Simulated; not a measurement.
# SiH2 (singlet): correlated methods under varied settings at scale of all distances = 0.864

What do other methods and options give for SiH2 (singlet) at this geometry, and how long do they take?

Method: the settings change from run to run; program: unnamed code, Gaussian basis.

16 further runs of the same task are left out: 2 for a mislabelled method, 10 that didn't finish, 4 set aside as unsound or not needed.

## 1. The system

The geometry derives from a PBE0/def2-TZVP stationary point (not a proven minimum). All distances are scaled together.

3 atoms, charge 0, spin multiplicity 1.

Atoms are counted from 1 here; the program's logs count them from 0.

Bond lengths: Si1–H2 1.318 Å, Si1–H3 1.318 Å. Angles: H2–Si1–H3 91.2°.

## 2. CISD/def2-mTZVP

The input, in.yaml:

```yaml
crystal:
  periodic: [false, false, false]
  atoms:
    - {symbol: Si, position_ang: [0.000000, -0.061756, 0.000000]}
    - {symbol: H, position_ang: [0.000000, 0.860395, -0.941770]}
    - {symbol: H, position_ang: [0.000000, 0.860395, 0.941770]}
basis:
  gaussian: {orbitals: def2-mTZVP}
correlation: {active_space: {ras: {orbitals: [3, 0, 20], electrons: 6, max_holes: 2, max_particles: 2}, fixed_orbitals: true}}
output: {forces: true}
```

Started as:

```sh
> dft run in.yaml --threads 1 --pin off --events-out ev --progress --plain --max-ram 2393MiB
```

Log:

```text
Functional definition: HF
  name "HF"
  cite "Fock, Z. Phys. 61, 126 (1930) doi:10.1007/BF01340294"
  parent pbe
  exchange = exact_x
  correlation = 0
255 factors; integrals over basis functions are off by at most 6.0e-4 eV
mean field evaluation 1: about -7890.6164 eV, gradient 7.5e0 eV
mean field evaluation 2: about -7890.6165 eV, gradient 7.5e0 eV
mean field evaluation 4: about -7890.9203 eV, gradient 2.9e-1 eV
mean field evaluation 8: about -7890.9209 eV, gradient 1.7e-6 eV
mean field -7890.92089606 eV, -289.9859942719 hartree, gradient 2.2e-6 eV, S^2 0.000000; 0 other end points of the search recorded, 0 dependent functions left out
reference -7890.92089606 eV, -289.9859942719 hartree; 8, 8 occupied and 20, 20 virtual orbitals, 255 factors
state -7893.24992978 eV, -290.0715846826 hartree
the calculation of the forces begins
Total energy: -7893.24992978 eV, -290.0715846826 hartree
Atom 0 at     0.000000    -0.061756     0.000000 Å, force    -0.000000    -6.749723     0.000000 eV/Å
Atom 1 at     0.000000     0.860395    -0.941770 Å, force     0.000000     3.374862    -3.777782 eV/Å
Atom 2 at     0.000000     0.860395     0.941770 Å, force     0.000000     3.374862     3.777782 eV/Å
Dipole moment:     0.000000     0.160294     0.000000 e Å
```

Wall time 0.48 s (1 thread of Arm Neoverse V1, shared host).

From the report: 1,529 determinants.

## 3. BCCD(T) on UHF/cc-pVDZ

The input, in.yaml:

```yaml
crystal:
  periodic: [false, false, false]
  atoms:
    - {symbol: Si, position_ang: [0.000000, -0.061756, 0.000000]}
    - {symbol: H, position_ang: [0.000000, 0.860395, -0.941770]}
    - {symbol: H, position_ang: [0.000000, 0.860395, 0.941770]}
basis:
  gaussian: {orbitals: cc-pVDZ}
magnetization: {spin_polarized: true, initial_magnetization: 0}
correlation: {method: bccd_t, electrons: valence}
scf: {lower_state_search: full}
```

Launched as before.

Log:

```text
Functional definition: HF
  name "HF"
  cite "Fock, Z. Phys. 61, 126 (1930) doi:10.1007/BF01340294"
  parent pbe
  exchange = exact_x
  correlation = 0
271 factors; integrals over basis functions are off by at most 9.9e-4 eV
mean field evaluation 1: about -7890.5645 eV, gradient 5.2e0 eV
mean field evaluation 2: about -7890.5660 eV, gradient 5.2e0 eV
mean field evaluation 4: about -7890.8579 eV, gradient 2.1e-1 eV
mean field evaluation 8: about -7890.8585 eV, gradient 6.7e-5 eV
mean field evaluation 16: about -7890.9935 eV, gradient 6.0e-3 eV
mean field evaluation 32: about -7890.8585 eV, gradient 1.4e-6 eV
mean field evaluation 64: about -7890.9935 eV, gradient 9.0e-7 eV
mean field evaluation 96: about -7889.9892 eV, gradient 4.4e0 eV
mean field evaluation 128: about -7889.5409 eV, gradient 3.4e-2 eV
mean field -7890.99351414 eV, -289.9886629372 hartree, gradient 9.0e-7 eV, S^2 0.452776; 6 other end points of the search recorded, 0 dependent functions left out
determinant -7890.99351414 eV, -289.9886629372 hartree, with singles and doubles -7893.99027848 eV, -290.0987919952 hartree
determinant -7889.54094428 eV, -289.9352819793 hartree, with singles and doubles -7892.59258763 eV, -290.0474278040 hartree
5 core orbitals not correlated: weight in the atoms' cores, before any rotation towards them, 1.000 or more for the frozen orbitals, at most 0.000 for the correlated occupied ones
reference -7890.99351414 eV, -289.9886629372 hartree; 3, 3 occupied and 20, 20 virtual orbitals, 271 factors
second order -2.14462752 eV of doubles, -0.00000000 eV of singles
cycle   1  -3.09215793 eV  change   -9.5e-2 eV  update   4.1e-2
cycle   2  -3.02855426 eV  change    6.4e-2 eV  update   1.9e-2
cycle   3  -3.01029810 eV  change    1.8e-2 eV  update   1.1e-2
cycle   4  -3.00944965 eV  change    8.5e-4 eV  update   6.8e-3
cycle   5  -3.01066789 eV  change   -1.2e-3 eV  update   5.0e-3
cycle   6  -3.01445440 eV  change   -3.8e-3 eV  update   3.8e-3
cycle   7  -3.01543823 eV  change   -9.8e-4 eV  update   2.2e-3
cycle   8  -3.01410350 eV  change    1.3e-3 eV  update   7.0e-4
cycle   9  -3.01455370 eV  change   -4.5e-4 eV  update   1.7e-4
cycle  10  -3.01462656 eV  change   -7.3e-5 eV  update   5.5e-5
cycle  11  -3.01465332 eV  change   -2.7e-5 eV  update   1.8e-5
cycle  12  -3.01463422 eV  change    1.9e-5 eV  update   4.1e-6
cycle  13  -3.01463535 eV  change   -1.1e-6 eV  update   1.2e-6
perturbative correction -0.05667509 eV, -0.0020827710 hartree
Total energy: -7894.06482458 eV, -290.1015315141 hartree
```

Run time: 0.81 s. Hardware: 1 thread of Arm Neoverse V1, shared host.

From the report: ⟨S²⟩ of the determinant 0.453 (pure singlet: 0.00); correlation -3.0713 eV; largest double amplitude 0.12.

## 4. CCSD on RHF/cc-pVTZ

The input, in.yaml:

```yaml
crystal:
  periodic: [false, false, false]
  atoms:
    - {symbol: Si, position_ang: [0.000000, -0.061756, 0.000000]}
    - {symbol: H, position_ang: [0.000000, 0.860395, -0.941770]}
    - {symbol: H, position_ang: [0.000000, 0.860395, 0.941770]}
basis:
  gaussian: {orbitals: cc-pVTZ}
magnetization: {spin_polarized: false}
correlation: {method: ccsd, electrons: all, diis_vectors: 4}
```

Launched as before.

Log:

```text
Functional definition: HF
  name "HF"
  cite "Fock, Z. Phys. 61, 126 (1930) doi:10.1007/BF01340294"
  parent pbe
  exchange = exact_x
  correlation = 0
356 factors; integrals over basis functions are off by at most 9.7e-4 eV
mean field evaluation 1: about -7890.9043 eV, gradient 8.2e0 eV
mean field evaluation 2: about -7890.9081 eV, gradient 8.3e0 eV
mean field evaluation 4: about -7891.2622 eV, gradient 4.0e-1 eV
mean field evaluation 8: about -7891.2635 eV, gradient 3.5e-4 eV
mean field evaluation 16: about -7891.2635 eV, gradient 2.3e-6 eV
mean field -7891.26346282 eV, -289.9985833682 hartree, gradient 2.3e-6 eV, S^2 0.000000; 0 other end points of the search recorded, 0 dependent functions left out; unrestricted orbitals would lower it
reference -7891.26346282 eV, -289.9985833682 hartree; 8, 8 occupied and 54, 54 virtual orbitals, 356 factors
second order -4.54881388 eV of doubles, -0.00000000 eV of singles
cycle   1  -5.03090885 eV  change   -4.8e-1 eV  update   5.9e-2
cycle   2  -5.25024879 eV  change   -2.2e-1 eV  update   2.5e-2
cycle   3  -5.25630425 eV  change   -6.1e-3 eV  update   9.0e-3
cycle   4  -5.25819296 eV  change   -1.9e-3 eV  update   3.4e-3
cycle   5  -5.25838082 eV  change   -1.9e-4 eV  update   1.2e-3
cycle   6  -5.25852771 eV  change   -1.5e-4 eV  update   3.4e-4
cycle   7  -5.25866559 eV  change   -1.4e-4 eV  update   1.2e-4
cycle   8  -5.25860649 eV  change    5.9e-5 eV  update   3.3e-5
cycle   9  -5.25857883 eV  change    2.8e-5 eV  update   1.2e-5
cycle  10  -5.25856883 eV  change    1.0e-5 eV  update   3.8e-6
Total energy: -7896.52203165 eV, -290.1918322083 hartree
```

Run time: 0.57 s. Hardware: 1 thread of Arm Neoverse V1, shared host.

From the report: correlation -5.2586 eV; T1 0.008; largest double amplitude 0.11.

## 5. HF/aug-cc-pVDZ

in.yaml, as its differences from that of step 4:

```diff
@@ -7,4 +7,5 @@
 basis:
-  gaussian: {orbitals: cc-pVTZ}
+  gaussian: {orbitals: aug-cc-pVDZ}
 magnetization: {spin_polarized: false}
-correlation: {method: ccsd, electrons: all, diis_vectors: 4}
+hamiltonian: {xc: hf}
+output: {orbitals: {seedname: orbitals}}
```

Launched as before.

Log:

```text
Functional definition: HF
  name "HF"
  cite "Fock, Z. Phys. 61, 126 (1930) doi:10.1007/BF01340294"
  parent pbe
  exchange = exact_x
  correlation = 0
556 factors; their error is unknown
mean field evaluation 1: about -7890.2510 eV, gradient 7.5e0 eV
mean field evaluation 2: about -7890.5550 eV, gradient 2.1e0 eV
mean field evaluation 4: about -7890.5921 eV, gradient 8.2e-2 eV
mean field evaluation 8: about -7890.5435 eV, gradient 7.5e0 eV
mean field -7890.88470477 eV, -289.9846642664 hartree, gradient 1.1e-5 eV, S^2 0.000000; 0 other end points of the search recorded, 0 dependent functions left out
reference -7890.88470477 eV, -289.9846642664 hartree; 8, 8 occupied and 37, 37 virtual orbitals, 556 factors
Total energy: -7890.88470477 eV, -289.9846642664 hartree
```

Run time: 0.12 s. Hardware: 1 thread of Arm Neoverse V1, shared host.

## 6. CCSD(T) on UHF/def2-SVPD

in.yaml, as its differences from that of step 5:

```diff
@@ -7,5 +7,4 @@
 basis:
-  gaussian: {orbitals: aug-cc-pVDZ}
-magnetization: {spin_polarized: false}
-hamiltonian: {xc: hf}
-output: {orbitals: {seedname: orbitals}}
+  gaussian: {orbitals: def2-SVPD}
+magnetization: {spin_polarized: true, initial_magnetization: 0}
+correlation: {method: ccsd_t, electrons: valence}
```

Launched as before.

Log:

```text
Functional definition: HF
  name "HF"
  cite "Fock, Z. Phys. 61, 126 (1930) doi:10.1007/BF01340294"
  parent pbe
  exchange = exact_x
  correlation = 0
390 factors; integrals over basis functions are off by at most 8.4e-4 eV
mean field evaluation 1: about -7888.0919 eV, gradient 5.3e0 eV
mean field evaluation 2: about -7888.0921 eV, gradient 5.3e0 eV
mean field evaluation 4: about -7888.4037 eV, gradient 2.7e-1 eV
mean field evaluation 8: about -7888.4052 eV, gradient 1.3e-6 eV
mean field evaluation 16: about -7888.5568 eV, gradient 8.0e-5 eV
mean field evaluation 32: about -7888.0919 eV, gradient 5.3e0 eV
mean field evaluation 64: about -7886.4897 eV, gradient 6.1e0 eV
mean field evaluation 96: about -7887.0850 eV, gradient 4.1e-4 eV
mean field -7888.55675301 eV, -289.8991136173 hartree, gradient 2.3e-6 eV, S^2 0.473614; 4 other end points of the search recorded, 0 dependent functions left out
determinant -7888.55675301 eV, -289.8991136173 hartree, with singles and doubles -7891.65455305 eV, -290.0129556691 hartree
determinant -7887.08496147 eV, -289.8450262760 hartree, with singles and doubles -7890.25269069 eV, -289.9614381775 hartree
determinant -7888.40520643 eV, -289.8935443831 hartree, with singles and doubles -7891.69560369 eV, -290.0144642521 hartree
determinant -7888.55675301 eV, -289.8991136173 hartree, with singles and doubles -7891.66604112 eV, -290.0133778478 hartree
determinant -7888.40520643 eV, -289.8935443831 hartree, with singles and doubles -7891.67861853 eV, -290.0138400592 hartree
5 core orbitals not correlated: weight in the atoms' cores, before any rotation towards them, 1.000 or more for the frozen orbitals, at most 0.000 for the correlated occupied ones
reference -7888.40520643 eV, -289.8935443831 hartree; 3, 3 occupied and 32, 32 virtual orbitals, 390 factors
second order -2.51266866 eV of doubles, -0.00000000 eV of singles
cycle   1  -3.27341167 eV  change    4.4e-7 eV  update   7.3e-7
perturbative correction -0.06726964 eV, -0.0024721138 hartree
Total energy: -7891.74588773 eV, -290.0163121567 hartree
```

Run time: 1.3 s. Hardware: 1 thread of Arm Neoverse V1, shared host.

From the report: ⟨S²⟩ of the determinant 0.000 (pure singlet: 0.00); correlation -3.3407 eV; T1 0.014; largest double amplitude 0.12.

(Continued in part 2 of 2.)
